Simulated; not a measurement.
## Computed properties of Sr₃BiN

Sr$_{3}$BiN:
Space group Pm-3m (No. 221); a = b = c = 5.1080 Å, α = β = γ = 90.00°

```csv
atom,site,symmetry,x,y,z
Sr,3c,4/mm.m,0.0000,0.5000,0.5000
Bi,1a,m-3m,0.0000,0.0000,0.0000
N,1b,m-3m,0.5000,0.5000,0.5000
```

Space group Pm-3m (No. 221), anti-perovskite; conventional cell a = 5.1080 Å, b = 5.1080 Å, c = 5.1080 Å, α = 90.00°, β = 90.00°, γ = 90.00°.

Method: LDA (plane waves, PAW). Geometry: relaxed at this level of theory. Other levels are named where they apply.

**Cell and energy**

| Item | Result |
|---|---|
| Volume per atom | 26.65 Å³ |
| Density | 6.05 g/cm³ |
| Formation energy from the elements (no fitted shifts) | -1.06 eV/atom |

**Electronic structure**

| Item | Value |
|---|---|
| Band gap | 0.13 eV (direct) |
| Valence-band maximum | at Γ |
| Conduction-band minimum | at Γ |
| Electron effective mass, band 1 of 2 at the edge | 0.66 along [100], 0.17 along [110], 0.098 along [111] (mₑ) |
| Electron effective mass, band 2 of 2 at the edge | 0.053 along [100], 0.069 along [110], 0.098 along [111] (mₑ) |
| Hole effective mass, band 1 of 3 at the edge | 0.33 along [100], 0.33 along [110], 0.13 along [111] (mₑ) |
| Hole effective mass, band 2 of 3 at the edge | 0.33 along [100], 0.10 along [110], 0.13 along [111] (mₑ) |
| Hole effective mass, band 3 of 3 at the edge | 0.042 along [100], 0.059 along [110], 0.068 along [111] (mₑ) |

**Mechanics**

| Property | Result |
|---|---|
| Bulk modulus (Birch–Murnaghan fit) | 52.6 GPa |
| Pressure derivative B′ | 4.1 |
| Elastic constants (relaxed ions, GPa) | C11 = 115, C12 = 21.6, C44 = 40.3 |
| Mechanical stability | stable (all eigenvalues of C positive) |
| Hill bulk and shear moduli | 52.8 and 42.8 GPa |
| Young's modulus | 101 GPa |
| Poisson's ratio | 0.18 |
| Debye temperature from the elastic constants | 292 K |

**Phonons**

| Item | Result |
|---|---|
| Highest zone-centre frequency (without LO–TO term) | 233 cm⁻¹ |
| Zone-centre stability | no imaginary mode at Γ |

Measured values beside these (the calculation is for a static lattice, so differences also hold thermal and zero-point effects unless the basis says static lattice):

```tsv
quantity	measured	LDA	basis and source
gap (eV)	0.89	0.13 (no spin–orbit coupling)	optical gap; temperature not stated; phase assumed; as given in Frank Gäbler, Martin Kirchner, Walter Schnelle et al., Zeitschrift für anorganische und allgemeine Chemie (2004), doi:10.1002/zaac.200400256
```

The first step of the workflow began from a Materials Project structure, measured or hypothetical; the Crystallography Open Database copy checked does not list it. Whether it is the stable phase at ambient conditions was not checked. The LDA relaxation kept the symmetry of its start. The references are the lowest solids computed at this level, not always the standard phases (solids in place of the gases). Scalar-relativistic: spin–orbit coupling is off unless named, which matters more the heavier the elements.

Potentials: the later of the program's two PAW sets.
